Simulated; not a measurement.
# SiH₃ (doublet): correlated methods under varied settings at distance H1–H2 along a hydrogen transfer = 0.693 Å

What do other methods and options give for SiH₃ (doublet) at this geometry, and how long do they take?

Computed with an electronic-structure code, Gaussian basis. Level: the settings change from run to run.

6 further runs of the same task are left out: 5 that didn't finish, 1 set aside as unsound or not needed.

## 1. What is computed

The geometry derives from fragments relaxed apart (PBE0/def2-TZVP) and kept rigid, so it is no stationary point. A hydrogen atom is moved between rigid fragments.

4 atoms, charge 0, spin multiplicity 2.

Atoms are counted from 1 here; the program's logs count them from 0.

Bond lengths: H1–H2 0.693 Å, Si3–H4 1.532 Å.

As a file:

```xyz
4

H    -2.67630    0.04794    0.00000
H    -1.98330    0.04794    0.00000
Si    0.14770    0.04794    0.00000
H     0.54413   -1.43158    0.00000
```

## 2. NEVPT2(7,5)/6-31G*

Input file in.yaml:

```yaml
crystal:
  periodic: [false, false, false]
  atoms:
    - {symbol: H, position_ang: [-2.676303, 0.047936, 0.000000]}
    - {symbol: H, position_ang: [-1.983303, 0.047936, 0.000000]}
    - {symbol: Si, position_ang: [0.147697, 0.047936, 0.000000]}
    - {symbol: H, position_ang: [0.544132, -1.431577, 0.000000]}
basis:
  gaussian: {orbitals: "6-31G*"}
magnetization: {spin_polarized: false, initial_magnetization: 1}
correlation: {method: sc_nevpt2, electrons: outside_noble_gas, active_space: {window: {electrons: 7, orbitals: 5}}}
```

Started as:

```sh
dft run in.yaml --threads 1 --pin off --events-out ev --progress --plain --max-ram 2393MiB
```

Standard output (excerpt; [...] marks lines left out):

```text
Functional definition: HF
  name "HF"
  cite "Fock, Z. Phys. 61, 126 (1930) doi:10.1007/BF01340294"
  parent pbe
[...]
261 factors; integrals over basis functions are off by at most 1.1e-3 eV
[...]
mean field -7905.51639045 eV, -290.5223687975 hartree, gradient 6.4e-6 eV, S^2 0.750000; 6 other end points of the search recorded, 0 dependent functions left out
reference -7905.51639045 eV, -290.5223687975 hartree; 9, 8 occupied and 16, 17 virtual orbitals, 261 factors
state -7906.00042757 eV, -290.5401568337 hartree
state -7906.00042757 eV, -290.5401568337 hartree; corrected -7907.42463097 eV, -290.5924953432 hartree
state -7905.96681036 eV, -290.5389214241 hartree
state -7905.96681036 eV, -290.5389214241 hartree; corrected -7907.47446785 eV, -290.5943268146 hartree
state -7905.96681036 eV, -290.5389214241 hartree; corrected -7907.47446785 eV, -290.5943268146 hartree
state -7905.94313683 eV, -290.5380514377 hartree
state -7905.94313683 eV, -290.5380514377 hartree; corrected -7907.47819402 eV, -290.5944637490 hartree
state -7905.94313683 eV, -290.5380514377 hartree; corrected -7907.47819402 eV, -290.5944637490 hartree
the orbitals are reached from a further start. From the first start the search ends at -7906.00042753 eV, -290.5401568323 hartree
WARN: the results are in doubt because another end's mean lies 0.057 eV lower, and its corrected mean 0.054 eV higher
Total energy: -7907.47819402 eV, -290.5944637490 hartree
In doubt: another end's mean lies 0.057 eV lower, and its corrected mean 0.054 eV higher
```

Wall time 0.42 s (1 thread of Arm Neoverse V2, shared host).

From the report: 22 determinants; active occupations 2.00, 2.00, 1.95, 1.00, 0.05. Mind the lines of doubt at the end of the log.

## 3. CCSDT on ROHF/6-31G

in.yaml: that of step 2 with these lines changed.

```diff
@@ -8,4 +8,5 @@
 basis:
-  gaussian: {orbitals: "6-31G*"}
+  gaussian: {orbitals: 6-31G}
 magnetization: {spin_polarized: false, initial_magnetization: 1}
-correlation: {method: sc_nevpt2, electrons: outside_noble_gas, active_space: {window: {electrons: 7, orbitals: 5}}}
+correlation: {method: ccsdt, electrons: outside_noble_gas}
+output: {forces: true}
```

Same command.

Standard output (excerpt; [...] marks lines left out):

```text
Functional definition: HF
  name "HF"
  cite "Fock, Z. Phys. 61, 126 (1930) doi:10.1007/BF01340294"
  parent pbe
[...]
384 factors; integrals over basis functions are off by at most 9.6e-8 eV
[...]
mean field -7905.09723792 eV, -290.5069652262 hartree, gradient 1.6e-6 eV, S^2 0.750000; 7 other end points of the search recorded, 0 dependent functions left out
[...]
determinant -7905.09723792 eV, -290.5069652262 hartree, with singles and doubles -7907.03903331 eV, -290.5783248907 hartree
determinant -7904.67877917 eV, -290.4915871509 hartree, with singles and doubles -7906.64564722 eV, -290.5638682184 hartree
determinant -7901.73267609 eV, -290.3833198595 hartree, with singles and doubles -7903.76225614 eV, -290.4579055506 hartree
determinant -7905.09723792 eV, -290.5069652262 hartree, with singles and doubles -7907.03898384 eV, -290.5783230726 hartree
[...]
5 core orbitals not correlated: weight in the atoms' cores, before any rotation towards them, 1.000 or more for the frozen orbitals, at most 0.000 for the correlated occupied ones
reference -7905.09723792 eV, -290.5069652262 hartree; 4, 3 occupied and 10, 11 virtual orbitals, 384 factors
second order -1.33079386 eV of doubles, -0.01880151 eV of singles
cycle   1  -1.73418695 eV  change   -3.8e-1 eV  update   5.7e-2
[...]
cycle  19  -1.95999243 eV  change    1.4e-7 eV  update   1.5e-7
[...]
Total energy: -7907.05723035 eV, -290.5789936196 hartree
Atom 0 at    -2.676303     0.047936     0.000000 Å, force    -2.460321    -0.137423     0.000000 eV/Å
Atom 1 at    -1.983303     0.047936     0.000000 Å, force     1.835806     0.031033    -0.000000 eV/Å
Atom 2 at     0.147697     0.047936     0.000000 Å, force     0.615465     0.952280    -0.000000 eV/Å
Atom 3 at     0.544132    -1.431577     0.000000 Å, force     0.009050    -0.845890    -0.000000 eV/Å
Dipole moment:    -0.120263    -0.095911    -0.000000 e Å
```

Run time: 1.4 s. Hardware: 1 thread of Arm Neoverse V2, shared host.

From the report: correlation -1.9600 eV; T1 0.013; largest double amplitude 0.08.

## 4. CCSDT(Q)/B on UHF/6-31G

in.yaml: that of step 3 with these lines changed.

```diff
@@ -9,4 +9,4 @@
   gaussian: {orbitals: 6-31G}
-magnetization: {spin_polarized: false, initial_magnetization: 1}
-correlation: {method: ccsdt, electrons: outside_noble_gas}
+magnetization: {spin_polarized: true, initial_magnetization: 1}
+correlation: {method: ccsdt_q_b, electrons: valence, diis_vectors: 12}
 output: {forces: true}
```

Same command.

Standard output (excerpt; [...] marks lines left out):

```text
Functional definition: HF
  name "HF"
  cite "Fock, Z. Phys. 61, 126 (1930) doi:10.1007/BF01340294"
  parent pbe
[...]
384 factors; integrals over basis functions are off by at most 9.6e-8 eV
[...]
mean field -7905.12770238 eV, -290.5080847746 hartree, gradient 2.2e-6 eV, S^2 0.754539; 11 other end points of the search recorded, 0 dependent functions left out
determinant -7905.12770238 eV, -290.5080847746 hartree, with singles and doubles -7907.03907770 eV, -290.5783265219 hartree
determinant -7904.72701698 eV, -290.4933598578 hartree, with singles and doubles -7906.64581392 eV, -290.5638743447 hartree
determinant -7902.62057007 eV, -290.4159493616 hartree, with singles and doubles -7904.88033238 eV, -290.4989940945 hartree
determinant -7902.61191539 eV, -290.4156313077 hartree, with singles and doubles -7905.04873151 eV, -290.5051826485 hartree
[...]
5 core orbitals not correlated: weight in the atoms' cores, before any rotation towards them, 1.000 or more for the frozen orbitals, at most 0.000 for the correlated occupied ones
reference -7905.12770238 eV, -290.5080847746 hartree; 4, 3 occupied and 10, 11 virtual orbitals, 384 factors
second order -1.32288264 eV of doubles, -0.00000000 eV of singles
cycle   1  -1.70248682 eV  change   -3.8e-1 eV  update   5.7e-2
[...]
cycle  18  -1.92962054 eV  change   -3.6e-7 eV  update   1.8e-7
perturbative correction -0.00080613 eV, -0.0000296246 hartree
[...]
Total energy: -7907.05812905 eV, -290.5790266460 hartree
Atom 0 at    -2.676303     0.047936     0.000000 Å, force    -2.460588    -0.137531     0.000000 eV/Å
Atom 1 at    -1.983303     0.047936     0.000000 Å, force     1.836267     0.031247     0.000000 eV/Å
Atom 2 at     0.147697     0.047936     0.000000 Å, force     0.614945     0.953011     0.000000 eV/Å
Atom 3 at     0.544132    -1.431577     0.000000 Å, force     0.009376    -0.846727    -0.000000 eV/Å
Dipole moment:    -0.120249    -0.095856    -0.000000 e Å
```

It took 5.5 s on 1 thread of Arm Neoverse V2, shared host.

From the report: ⟨S²⟩ of the determinant 0.755 (pure doublet: 0.75); correlation -1.9304 eV; T1 0.009; largest double amplitude 0.08.

## 5. CCSDTQ on ROHF/6-31G

in.yaml: that of step 4 with these lines changed.

```diff
@@ -9,4 +9,4 @@
   gaussian: {orbitals: 6-31G}
-magnetization: {spin_polarized: true, initial_magnetization: 1}
-correlation: {method: ccsdt_q_b, electrons: valence, diis_vectors: 12}
+magnetization: {spin_polarized: false, initial_magnetization: 1}
+correlation: {method: ccsdtq, electrons: valence}
 output: {forces: true}
```

Same command.

Standard output (excerpt; [...] marks lines left out):

```text
Functional definition: HF
  name "HF"
  cite "Fock, Z. Phys. 61, 126 (1930) doi:10.1007/BF01340294"
  parent pbe
[...]
384 factors; integrals over basis functions are off by at most 9.6e-8 eV
[...]
mean field -7905.09723792 eV, -290.5069652262 hartree, gradient 1.6e-6 eV, S^2 0.750000; 7 other end points of the search recorded, 0 dependent functions left out
[...]
determinant -7905.09723792 eV, -290.5069652262 hartree, with singles and doubles -7907.03903331 eV, -290.5783248907 hartree
determinant -7904.67877917 eV, -290.4915871509 hartree, with singles and doubles -7906.64564722 eV, -290.5638682184 hartree
determinant -7901.73267609 eV, -290.3833198595 hartree, with singles and doubles -7903.76225614 eV, -290.4579055506 hartree
determinant -7905.09723792 eV, -290.5069652262 hartree, with singles and doubles -7907.03898384 eV, -290.5783230726 hartree
[...]
5 core orbitals not correlated: weight in the atoms' cores, before any rotation towards them, 1.000 or more for the frozen orbitals, at most 0.000 for the correlated occupied ones
reference -7905.09723792 eV, -290.5069652262 hartree; 4, 3 occupied and 10, 11 virtual orbitals, 384 factors
second order -1.33079386 eV of doubles, -0.01880151 eV of singles
cycle   1  -1.73418689 eV  change   -3.8e-1 eV  update   5.7e-2
[...]
cycle  21  -1.96119630 eV  change    1.4e-8 eV  update   9.6e-8
[...]
Total energy: -7907.05843422 eV, -290.5790378610 hartree
Atom 0 at    -2.676303     0.047936     0.000000 Å, force    -2.460715    -0.137569     0.000000 eV/Å
Atom 1 at    -1.983303     0.047936     0.000000 Å, force     1.836434     0.031322     0.000000 eV/Å
Atom 2 at     0.147697     0.047936     0.000000 Å, force     0.614761     0.953383    -0.000000 eV/Å
Atom 3 at     0.544132    -1.431577     0.000000 Å, force     0.009520    -0.847136     0.000000 eV/Å
Dipole moment:    -0.120236    -0.095819    -0.000000 e Å
```

It took 87 s on 1 thread of Arm Neoverse V2, shared host; peak memory 1.1 GiB.

From the report: correlation -1.9612 eV; T1 0.013; largest double amplitude 0.08.

## 6. All runs side by side

Where basis and cores are those of an earlier FCI/6-31G run (-7907.0585 eV), and the state is the same kind, the miss against it is given. † marks a result that the program doubts.

```
                  level         correlated  functions  energy (eV)  from FCI (meV)    time
   NEVPT2(7,5)/6-31G* †  outside noble gas         25   -7907.4782                  0.42 s
    CCSDT on ROHF/6-31G  outside noble gas         19   -7907.0572             1.2   1.4 s
CCSDT(Q)/B on UHF/6-31G            valence         19   -7907.0581             0.3   5.5 s
   CCSDTQ on ROHF/6-31G            valence         19   -7907.0584             0.0    87 s
```

## 7. Summary of results

| quantity | value |
| --- | --- |
| runs | 4 |
| quickest | NEVPT2(7,5)/6-31G* †, 0.42 s |
| slowest | CCSDTQ on ROHF/6-31G, 87 s |

In words: Total energies in different bases, with other cores or another treatment of relativity can't be set against each other. CCSDTQ on ROHF/6-31G took 207 times as long as NEVPT2(7,5)/6-31G* †; the jobs differ in more than the method. Among the correlated runs with a miss given, it spans +0 to +1 meV.
